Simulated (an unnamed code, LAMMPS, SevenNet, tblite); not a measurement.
Zinc-blende HgTe, equilibrium lattice constant a

Reference value: 6.46 Å (measured, room temperature, no zero-point or thermal correction; as tabulated in Cava et al. (2013), arXiv:1302.1059).

```json
[
 {"level (code)": "Stillinger–Weber CdTeZnSeHgS0.sw (LAMMPS)", "value (Å)": "6.460", "difference (%)": "0.00"},
 {"level (code)": "IPEA1-xTB (tblite)", "value (Å)": "6.509", "difference (%)": "+0.76"},
 {"level (code)": "SevenNet-l3i5 (SevenNet)", "value (Å)": "6.660", "difference (%)": "+3.10"},
 {"level (code)": "LDA (unnamed code)", "value (Å)": "6.435", "difference (%)": "-0.39"},
 {"level (code)": "PBE (unnamed code)", "value (Å)": "6.650", "difference (%)": "+2.94"},
 {"level (code)": "PBEsol (unnamed code)", "value (Å)": "6.509", "difference (%)": "+0.76"},
 {"level (code)": "PBE-D4 (unnamed code)", "value (Å)": "6.542", "difference (%)": "+1.27"},
 {"level (code)": "r²SCAN (unnamed code)", "value (Å)": "6.573", "difference (%)": "+1.75"},
 {"level (code)": "r²SCAN-D4 (unnamed code)", "value (Å)": "6.544", "difference (%)": "+1.30"},
 {"level (code)": "r²SCAN+rVV10 (unnamed code)", "value (Å)": "6.527", "difference (%)": "+1.04"},
 {"level (code)": "HSE06 (unnamed code)", "value (Å)": "6.564", "difference (%)": "+1.61"},
 {"level (code)": "PBE0 (unnamed code)", "value (Å)": "6.558", "difference (%)": "+1.52"}
]
```

Leaving aside Stillinger–Weber CdTeZnSeHgS0.sw, IPEA1-xTB, which can be fitted to such values or carry a doubt: The reference is not for a static lattice or low temperature, so close values are not ranked against it. Off by more than 1.25 % (a bound picked here): SevenNet-l3i5 (+3.10 %), PBE (+2.94 %), PBE-D4 (+1.27 %), r²SCAN (+1.75 %), r²SCAN-D4 (+1.30 %), HSE06 (+1.61 %), PBE0 (+1.52 %).

The measured value isn't corrected to a static lattice, so vibrations enter the comparison. A static lattice is as a rule a little smaller than the measured one.  Density-functional levels without +SOC have no spin–orbit coupling. Stillinger–Weber CdTeZnSeHgS0.sw: the potential file covers more elements than this solid holds. IPEA1-xTB: this parameter set was refitted to ionisation energies, not structures. IPEA1-xTB: the run uses a supercell at the zone centre in place of a k mesh. Cutoffs and k meshes differ between the levels. The unnamed code's density-functional and Hartree–Fock values are scalar-relativistic unless marked +SOC, with PAW data made under PBE.

Empirical potentials (Stillinger–Weber CdTeZnSeHgS0.sw) are fitted to chosen data, which need not cover the solid at hand: agreement can be built in, and what lay outside the fit can be far off. Machine-learned potentials (SevenNet-l3i5) are trained on DFT data, which may include these solids.

Differences are worked out from the printed values.

The unnamed code is a first-principles code.
